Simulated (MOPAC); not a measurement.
Job for MOPAC: PM7 on NaCl, a point of a bond scan (R = 3.190 Å).

```
PM7 1SCF PRECISE CHARGE=0 THREADS=1
ClNa

Na    -0.00000000 1    -0.00000000 1    -1.43463971 1
Cl     0.00000000 1     0.00000000 1     1.75532389 1
```

Program output:

```
*******************************************************************************
 **                                                                           **
 **                              MOPAC v23.2.5                                **
 **                                                                           **
 *******************************************************************************
 ** MOPAC's Digital Object Identifier: https://doi.org/10.5281/zenodo.6511958 **
 **                                                                           **
 ** Please cite the open-source release paper for use of this MOPAC version:  **
 ** J. E. Moussa and J. J. P. Stewart (2026)                                  **
 ** MOPAC: An open-source semiempirical molecular orbital program             **
 ** J. Open Source Softw., 11(119), 8025, https://doi.org/10.21105/joss.08025 **
 *******************************************************************************

                              PM7 CALCULATION RESULTS

 *******************************************************************************
 *  PM7        - The PM7 Hamiltonian to be used
 *
 *
 *
 *                 CHARGE ON SYSTEM = 0
 *
 *
 *
 *  PRECISE    - TIGHTER CRITERIA TO BE USED
 *  1SCF       - DO 1 SCF AND THEN STOP
 *  THREADS=1  - MULTI-THREADING NOT USED
 *  T=         - A TIME OF 172800.0 SECONDS REQUESTED
 *  DUMP=N     - RESTART FILE WRITTEN EVERY 7200.0 SECONDS REQUESTED
 *******************************************************************************
PM7 1SCF PRECISE CHARGE=0 THREADS=1
 ClNa

   ATOM   CHEMICAL          X               Y               Z
  NUMBER   SYMBOL      (ANGSTROMS)     (ANGSTROMS)     (ANGSTROMS)

     1      Na         -0.00000000  *  -0.00000000  *  -1.43463971  *
     2      Cl          0.00000000  *   0.00000000  *   1.75532389  *



          CARTESIAN COORDINATES

    NO.       ATOM           X           Y           Z

     1        Na         -0.0000     -0.0000     -1.4346
     2        Cl          0.0000      0.0000      1.7553

 General Reference for PM7:
 "Optimization of Parameters for Semiempirical Methods VI: More Modifications to the
 NDDO Approximations and Re-optimization of Parameters", J. J. P. Stewart, J. Mol. Mod., 1:32, 19 (2013)
 https://link.springer.com/article/10.1007/s00894-012-1667-x

           Empirical Formula: Na Cl  =     2 atoms



      MOLECULAR POINT GROUP   :   C*v


      RHF CALCULATION, NO. OF DOUBLY OCCUPIED LEVELS = 4


 -------------------------------------------------------------------------------
 PM7 1SCF PRECISE CHARGE=0 THREADS=1
 ClNa



     1SCF WAS SPECIFIED, SO BFGS WAS NOT USED
     SCF FIELD WAS ACHIEVED


                              PM7 CALCULATION
                                                       MOPAC v23.2.5 Linux




          FINAL HEAT OF FORMATION =         -6.28270 KCAL/MOL =     -26.28683 KJ/MOL


          COSMO AREA              =        117.53 SQUARE ANGSTROMS
          COSMO VOLUME            =        108.75 CUBIC ANGSTROMS

          IONIZATION POTENTIAL    =          8.333609 EV
          HOMO LUMO ENERGIES (EV) =         -8.334 -0.953
          NO. OF FILLED LEVELS    =          4
          MOLECULAR WEIGHT        =         58.4428         POINT GROUP:  C*v

          MOLECULAR DIMENSIONS (Angstroms)

            Atom       Atom       Distance
           Cl     2   Na     1     3.18996
           Cl     2   Na     1     0.00000
           Na     1   Cl     2     0.00000


          SCF CALCULATIONS        =          1





   ATOM   CHEMICAL          X               Y               Z
  NUMBER   SYMBOL      (ANGSTROMS)     (ANGSTROMS)     (ANGSTROMS)

     1      Na         -0.00000000  *  -0.00000000  *  -1.43463971  *
     2      Cl          0.00000000  *   0.00000000  *   1.75532389  *

                             CARTESIAN COORDINATES

   1   Na       -0.000000000    -0.000000000    -1.434639710
   2   Cl        0.000000000     0.000000000     1.755323890


           Empirical Formula: Na Cl  =     2 atoms



      MOLECULAR POINT GROUP   :   C*v


                  EIGENVALUES
 -22.59299  -8.53917  -8.33361  -8.33361  -0.95336   1.50772   1.54038   1.54038
  79.43146  79.61388  79.61388  80.25709  80.25709


              NET ATOMIC CHARGES AND DIPOLE CONTRIBUTIONS

  ATOM NO.   TYPE          CHARGE      No. of ELECS.   s-Pop       p-Pop       d-Pop
    1         Na           0.933613        0.0664     0.00201     0.06438
    2         Cl          -0.933613        7.9336     1.99909     5.93439     0.00013
 DIPOLE           X         Y         Z       TOTAL
 POINT-CHG.     0.000     0.000   -14.305    14.305
 HYBRID         0.000    -0.000    -0.029     0.029
 SUM            0.000    -0.000   -14.334    14.334


          ATOMIC ORBITAL ELECTRON POPULATIONS

     Atom    s        px        py        pz      x^2-y^2     xz        z^2       yz        xy
    1 Na   0.00201   0.00183   0.00183   0.06072
    2 Cl   1.99909   1.99814   1.99814   1.93812   0.00000   0.00004   0.00006   0.00004   0.00000

 **********************
 *                    *
 * JOB ENDED NORMALLY *
 *                    *
 **********************




 == MOPAC DONE ==
```

The run finished.

Cost: very roughly 0.03 core-seconds.
